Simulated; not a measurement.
Sb₂Te₃ in space group R-3m (No. 166; Sb on 6c, Te on 3a, Te on 6c), r²SCAN (plane waves, PAW), all energies at zero smearing, with the estimated change up to a 700 eV cutoff added, with one set of potentials and settings (totals compare only within such a set). Cell of 5 atoms (2 Sb, 3 Te): -33983.381 eV.

| element | reference phase | E (eV/atom) |
|---|---|---|
| Sb | R-3m, 2 atoms in the cell | -6499.1272 |
| Te | P3_121, 3 atoms in the cell | -6994.8235 |

Formation energy per atom, worked out: (-33983.381 − 2×(-6499.1272) − 3×(-6994.8235))/5 = -0.131 eV/atom (-13 kJ per mol of atoms), at 0 K, without zero-point energy or fitted corrections.

Measured, for comparison: ΔH_f (eV/atom) -0.12 [room temperature; 298 K; as given in Amanda Wang, Ryan Kingsbury, Matthew McDermott et al., Scientific Reports (2021), doi:10.1038/s41598-021-94550-5] against -0.13. The calculation is for a static lattice.

The r²SCAN relaxation kept the symmetry of its start. The references are the lowest solids computed at this level, not always the standard phases. Scalar-relativistic: spin–orbit coupling is off unless named, which matters more the heavier the elements.

Potentials: the later of the program's two PAW sets.
